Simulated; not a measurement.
Question: SnTe (rock salt, space group No. 225) is relaxed with PBE (plane waves, PAW). What lattice parameters of the conventional cell result?

Answer: a = 6.409 Å.

Question: Is it a metal or does it have a gap at this level?

Answer: A gap of 0.05 eV, direct.

Measured, for comparison: gap (eV) 0.30 [bulk gap, ARPES or transport; 0 K or low temperature; 4 K; as given in Yoichi Ando, Journal of the Physical Society of Japan (2013), arXiv:1304.5693] against 0.05 (no spin–orbit coupling); a (Å) 6.316 [room temperature; as given in Ayanesh Maiti, Ankita Singh, Kartik K. Iyer et al., Applied Physics Letters (2022), arXiv:2109.01420] against 6.409. The calculation is for a static lattice.

Space group Fm-3m (rock salt). Symmetry was held in the PBE relaxation. Scalar-relativistic: spin–orbit coupling is off unless named, which matters more the heavier the elements.

Potentials: the later of the program's two PAW sets.
